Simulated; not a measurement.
# C₄H₈F₂: reading failed and doubtful runs

Aim: try 3 inputs for C₄H₈F₂ as typed, read how each ends, and find what has to change.

Computed with an electronic-structure code, Gaussian basis. Level: the settings change from run to run.

## Step 1: The relaxed structure

An earlier PBE0-D4 in a triple-zeta def2 set relaxation fixed the geometry.

SMILES `CC(F)CCF`, 14 atoms, charge 0, spin multiplicity 1.

Atoms are counted from 1 here; the program's logs count them from 0.

Bond lengths: C1–C2 1.506 Å, C1–H7 1.093 Å, C1–H8 1.091 Å, C1–H9 1.092 Å, C2–F3 1.397 Å, C2–C4 1.513 Å, C2–H10 1.095 Å, C4–C5 1.507 Å, C4–H11 1.096 Å, C4–H12 1.094 Å, C5–F6 1.387 Å, C5–H13 1.093 Å, C5–H14 1.093 Å. Angles: C2–C1–H7 110.6°, C2–C1–H8 110.4°, C2–C1–H9 110.2°, H7–C1–H8 108.6°, H7–C1–H9 108.5°, H8–C1–H9 108.3°, C1–C2–F3 108.5°, C1–C2–C4 113.5°, C1–C2–H10 110.6°, F3–C2–C4 108.0°, F3–C2–H10 106.1°, C4–C2–H10 109.8°, C2–C4–C5 113.3°, C2–C4–H11 108.8°, C2–C4–H12 109.2°, C5–C4–H11 108.8°, C5–C4–H12 109.2°, H11–C4–H12 107.4° and more.

## Step 2: Input 1

The input, in.yaml:

```yaml
crystal:
  periodic: [false, false, false]
  atoms:
    - {symbol: C, position_ang: [-0.150301, -0.782597, -1.772358]}
    - {symbol: C, position_ang: [-0.555512, -0.131057, -0.476071]}
    - {symbol: F, position_ang: [-1.494442, -0.949847, 0.156071]}
    - {symbol: C, position_ang: [0.598009, 0.080814, 0.479963]}
    - {symbol: C, position_ang: [0.196845, 0.787499, 1.749385]}
    - {symbol: F, position_ang: [-0.209216, 2.082198, 1.460136]}
    - {symbol: H, position_ang: [0.346874, -1.737182, -1.584125]}
    - {symbol: H, position_ang: [-1.025752, -0.963327, -2.397694]}
    - {symbol: H, position_ang: [0.537035, -0.135523, -2.321815]}
    - {symbol: H, position_ang: [-1.060794, 0.821909, -0.664716]}
    - {symbol: H, position_ang: [1.026942, -0.893782, 0.738136]}
    - {symbol: H, position_ang: [1.379393, 0.659131, -0.022554]}
    - {symbol: H, position_ang: [-0.638608, 0.279413, 2.237715]}
    - {symbol: H, position_ang: [1.036629, 0.853152, 2.446626]}
basis:
  gaussian: {orbitals: cc-pVTZ-rifit}
hamiltonian: {xc: {name: PBEsol}, dispersion: d4}
```

Run with:

```sh
$ dft run in.yaml --threads 4 --pin off --events-out ev --progress --plain --max-ram 11315MiB
```

Standard output:

```text
Functional definition: PBEsol
  name "PBEsol"
  cite "Perdew et al., Phys. Rev. Lett. 100, 136406 (2008) doi:10.1103/PhysRevLett.100.136406"
  cite "Perdew, Burke & Ernzerhof, Phys. Rev. Lett. 77, 3865 (1996) doi:10.1103/PhysRevLett.77.3865"
  parent pbesol
  exchange = pbesol_x
  correlation = pbesol_c
1786 factors; their error is unknown
mean field evaluation 1: about -9640.9629 eV, gradient 5.0e1 eV
mean field evaluation 2: about -9635.2159 eV, gradient 7.1e1 eV
mean field evaluation 4: about -9646.1862 eV, gradient 4.4e0 eV
mean field evaluation 8: about -9646.2137 eV, gradient 7.0e-2 eV
mean field evaluation 16: about -9646.1911 eV, gradient 5.5e-4 eV
a density is far from that of the atoms, so the factors are made again for it
4277 factors; integrals over basis functions are off by at most 9.5e-4 eV
mean field -9646.19086463 eV, -354.4909758521 hartree, gradient 4.6e-5 eV, S^2 0.000000; 0 other end points of the search recorded, 0 dependent functions left out
reference -9646.19088174 eV, -354.4909764808 hartree; 25, 25 occupied and 701, 701 virtual orbitals, 4277 factors
Total energy: -9646.26930941 eV, -354.4938586445 hartree
```

Run time: 12 s. Hardware: 4 threads of AMD EPYC 9R45, shared host; peak memory 7.2 GiB.

**Diagnosis.** The run converged, but a converged run isn't a right one. The set cc-pVTZ-rifit is made for fitting, not for orbitals. Its energy is that of an unsuitable basis. Fix: name an orbital basis such as cc-pVTZ, and keep the fitting set for the fitting key.

## Step 3: Input 2

The input, in.yaml:

```yaml
crystal:
  periodic: [false, false, false]
  atoms:
    - {symbol: C, position_ang: [-0.150301, -0.782597, -1.772358]}
    - {symbol: C, position_ang: [-0.555512, -0.131057, -0.476071]}
    - {symbol: Xx, position_ang: [-1.494442, -0.949847, 0.156071]}
    - {symbol: C, position_ang: [0.598009, 0.080814, 0.479963]}
    - {symbol: C, position_ang: [0.196845, 0.787499, 1.749385]}
    - {symbol: F, position_ang: [-0.209216, 2.082198, 1.460136]}
    - {symbol: H, position_ang: [0.346874, -1.737182, -1.584125]}
    - {symbol: H, position_ang: [-1.025752, -0.963327, -2.397694]}
    - {symbol: H, position_ang: [0.537035, -0.135523, -2.321815]}
    - {symbol: H, position_ang: [-1.060794, 0.821909, -0.664716]}
    - {symbol: H, position_ang: [1.026942, -0.893782, 0.738136]}
    - {symbol: H, position_ang: [1.379393, 0.659131, -0.022554]}
    - {symbol: H, position_ang: [-0.638608, 0.279413, 2.237715]}
    - {symbol: H, position_ang: [1.036629, 0.853152, 2.446626]}
basis:
  gaussian: {orbitals: def2-mTZVPP, nuclear_model: gaussian}
hamiltonian: {xc: {name: wPBEh}}
output: {forces: true}
```

Same command.

Standard output:

```text
Error: YAML parse error: error: line 6 column 16: `Xx` is not an element symbol (H … Og, case-exact)
 --> <input>:6:16
  |
4 |     - {symbol: C, position_ang: [-0.150301, -0.782597, -1.772358]}
5 |     - {symbol: C, position_ang: [-0.555512, -0.131057, -0.476071]}
6 |     - {symbol: Xx, position_ang: [-1.494442, -0.949847, 0.156071]}
  |                ^ `Xx` is not an element symbol (H … Og, case-exact)
7 |     - {symbol: C, position_ang: [0.598009, 0.080814, 0.479963]}
8 |     - {symbol: C, position_ang: [0.196845, 0.787499, 1.749385]}
  |
```

Wall time 0.05 s (4 threads of AMD EPYC 9R45, shared host).

What is wrong: Refused before any calculation. An element symbol is wrong. Cure: correct the symbol.

## Step 4: Input 3

The input, in.yaml:

```yaml
crystal:
  periodic: [false, false, false]
  atoms:
    - {symbol: C, position_ang: [-0.105211, -0.469558, -1.240651]}
    - {symbol: C, position_ang: [-0.333307, -0.091740, -0.333250]}
    - {symbol: F, position_ang: [-0.896665, -0.569908, 0.109250]}
    - {symbol: C, position_ang: [0.358806, 0.048489, 0.335974]}
    - {symbol: C, position_ang: [0.137792, 0.551249, 1.049631]}
    - {symbol: F, position_ang: [-0.125530, 1.249319, 1.022095]}
    - {symbol: H, position_ang: [0.208124, -1.042309, -1.108888]}
    - {symbol: H, position_ang: [-0.718027, -0.577996, -1.678386]}
    - {symbol: H, position_ang: [0.375925, -0.094866, -1.625270]}
    - {symbol: H, position_ang: [-0.636477, 0.493145, -0.398830]}
    - {symbol: H, position_ang: [0.616165, -0.536269, 0.516695]}
    - {symbol: H, position_ang: [0.827636, 0.461392, -0.015788]}
    - {symbol: H, position_ang: [-0.447026, 0.195589, 1.342629]}
    - {symbol: H, position_ang: [0.725640, 0.511891, 1.712638]}
basis:
  gaussian: {orbitals: def2-SVP}
magnetization: {spin_polarized: true, initial_magnetization: 0}
hamiltonian: {xc: {name: SPW92}}
output: {forces: true}
```

The command is unchanged.

Standard output (excerpt; [...] marks lines left out):

```text
Functional definition: SPW92
  name "SPW92"
  cite "Dirac, Proc. Camb. Phil. Soc. 26, 376 (1930) doi:10.1017/S0305004100016108"
  cite "Slater, Phys. Rev. 81, 385 (1951) doi:10.1103/PhysRev.81.385"
  cite "Perdew & Wang, Phys. Rev. B 45, 13244 (1992) doi:10.1103/PhysRevB.45.13244"
[...]
1392 factors; their error is unknown
[...]
mean field -9472.36977972 eV, -348.1031688019 hartree, gradient 2.2e-5 eV, S^2 0.000000; 0 other end points of the search recorded, 0 dependent functions left out
[...]
reference -9472.36980860 eV, -348.1031698632 hartree; 25, 25 occupied and 99, 99 virtual orbitals, 1392 factors
Total energy: -9472.36980860 eV, -348.1031698632 hartree
Atom 0 at    -0.105211    -0.469558    -1.240651 Å, force   -10.945615     9.674808   -32.588352 eV/Å
Atom 1 at    -0.333307    -0.091740    -0.333250 Å, force    35.293581    27.360200   -48.347040 eV/Å
[...]
Atom 4 at     0.137792     0.551249     1.049631 Å, force    73.093222  -150.317680    78.481167 eV/Å
Atom 5 at    -0.125530     1.249319     1.022095 Å, force   -88.012890   248.906888   -12.857137 eV/Å
Atom 6 at     0.208124    -1.042309    -1.108888 Å, force    26.860412   -50.757267     9.915409 eV/Å
Atom 7 at    -0.718027    -0.577996    -1.678386 Å, force   -25.557432    -5.060914   -18.734097 eV/Å
Atom 8 at     0.375925    -0.094866    -1.625270 Å, force    27.208124    21.355951   -22.173026 eV/Å
Atom 9 at    -0.636477     0.493145    -0.398830 Å, force   -25.069628    55.537341   -10.158922 eV/Å
Atom 10 at     0.616165    -0.536269     0.516695 Å, force    23.852506   -50.720869    15.054765 eV/Å
Atom 11 at     0.827636     0.461392    -0.015788 Å, force    30.524747    22.834366   -20.204337 eV/Å
Atom 12 at    -0.447026     0.195589     1.342629 Å, force   -26.743000   -25.261235    19.989694 eV/Å
Atom 13 at     0.725640     0.511891     1.712638 Å, force    13.317510    -4.231731    13.721120 eV/Å
Dipole moment:    -0.158667     0.143952    -0.171552 e Å
```

Run time: 0.55 s. Hardware: 4 threads of AMD EPYC 9R45, shared host.

**Diagnosis.** The run converged, but a converged run isn't a right one. The geometry is squeezed well below its size. The shortest distance is 0.66 Å (C2–H10), against 1.09 Å in the relaxed molecule. Its energy is no property of the relaxed molecule. Fix: use the relaxed coordinates.

## Step 5: Summary

```
input                 level      ended                                                        cause    time
    1  PBEsol/cc-pVTZ-rifit  converged  the set cc-pVTZ-rifit is made for fitting, not for orbitals    12 s
    2     wPBEh/def2-mTZVPP    refused                                   an element symbol is wrong  0.05 s
    3        SPW92/def2-SVP  converged                 the geometry is squeezed well below its size  0.55 s
```

2 converged, 1 refused. A refusal costs next to no computing time. The dangerous case is the input that converges on a wrong geometry, charge, spin, basis or grid: often only a look at the input shows it.
